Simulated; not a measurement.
## Computed properties of HfS₂

HfS$_{2}$:
```xyz
3
Lattice="3.6373 0.0000 0.0000 -1.8187 3.1500 0.0000 0.0000 0.0000 5.9635" Properties=species:S:1:pos:R:3 pbc="T T T"
Hf     0.0000     0.0000     0.0000
S      0.0000     2.1000     1.4344
S      1.8187     1.0500     4.5291
```

Space group P-3m1 (No. 164), CdI2 type; conventional cell a = 3.637 Å, b = 3.637 Å, c = 5.963 Å, α = 90.00°, β = 90.00°, γ = 120.00°.

Method: r²SCAN+D4 in a plane-wave PAW code. Geometry: relaxed at this level of theory. Other levels are named where they apply.

Cell and energy:

```
Item                                                           Value
-----------------------------------------------------  -------------
Volume per atom                                             22.78 Å³
Density                                                   5.90 g/cm³
Formation energy from the elements (no fitted shifts)  -1.82 eV/atom
```

Electronic structure:

```
Item                                                                                Value
------------------------------------------------  ---------------------------------------
Band gap                                                               1.43 eV (indirect)
Valence-band maximum                              on the K–Γ line, 82 % of the way from K
Conduction-band minimum                                       at L (3 equivalent valleys)
Smallest direct gap on the standard path                                          2.29 eV
Electron effective mass                              0.27, 1.2, 3.0 mₑ (principal values)
Electron effective mass with spin–orbit coupling     0.27, 1.2, 3.0 mₑ (principal values)
Hole effective mass                                   0.35, 1.3, 27 mₑ (principal values)
HSE06 gap on the r²SCAN+D4 cell                                                   1.94 eV
Gap with spin–orbit coupling                                                      1.42 eV
```

Mechanics:

```
Item                                                                                                       Result
--------------------------------------------  -------------------------------------------------------------------
Bulk modulus (Birch–Murnaghan fit)                                                                       23.2 GPa
Pressure derivative B′                                                                                       12.9
Elastic constants (relaxed ions, GPa)         C11 = 149, C12 = 27.4, C13 = 6.0, C14 = -2.2, C33 = 28.5, C44 = 7.8
Mechanical stability                                                       stable (all eigenvalues of C positive)
Hill bulk and shear moduli                                                                      34.4 and 24.4 GPa
Young's modulus                                                                                          59.3 GPa
Poisson's ratio                                                                                              0.21
Debye temperature from the elastic constants                                                                236 K
```

Dielectric response:

```
Quantity                                                                     Result
--------------------------------------------------------  -------------------------
Electronic dielectric constant ε∞ (DFPT)                  8.66 (xx = yy), 4.55 (zz)
Static dielectric constant ε0 (ions relaxed, cell fixed)  35.2 (xx = yy), 5.11 (zz)
Born charges (a third of the trace)                             Hf +4.95, S -2.48 e
```

Phonons:

```
Property                                                                  Result
--------------------------------------------------  ----------------------------
Highest zone-centre frequency (without LO–TO term)                     333 cm^-1
Zone-centre stability                                     no imaginary mode at Γ
Dynamical stability on the path                     stable (no imaginary branch)
Zero-point energy                                                  39.5 meV/atom
Vibrational entropy at 300 K                             30.0 J/(K·mol of atoms)
```

Charges:

```
Item                         Value
-------------  -------------------
Bader charges  Hf +2.25, S -1.12 e
```

Measured values beside these (the calculation is for a static lattice, so differences also hold thermal and zero-point effects unless the basis says static lattice):

```tsv
quantity	measured	r²SCAN+D4	basis and source
gap (eV)	1.80	1.43 (1.42 with spin–orbit coupling); HSE06 1.94	fundamental, indirect; temperature not stated; as given in Miłosz Rybak, Tomasz Woźniak, Magdalena Birowska et al., Nanomaterials (2022), arXiv:2210.12074
a (Å)	3.635	3.637	temperature not stated; as given in Torbjörn Björkman, The Journal of Chemical Physics (2014), arXiv:1406.2436
c (Å)	5.830	5.963	temperature not stated; as given in Torbjörn Björkman, The Journal of Chemical Physics (2014), arXiv:1406.2436
C33 (GPa)	39.4	28.5	temperature not stated; as given in T Björkman, A Gulans, A V Krasheninnikov et al., Journal of Physics Condensed Matter (2012), arXiv:1206.3542
```

The cell was relaxed with r²SCAN+D4 under the symmetry of its start. The run is not spin-polarised. The references are the lowest solids computed at this level, not always the standard phases. Spin–orbit coupling is left out wherever it is not named.

Potentials: the later of the program's two PAW sets.
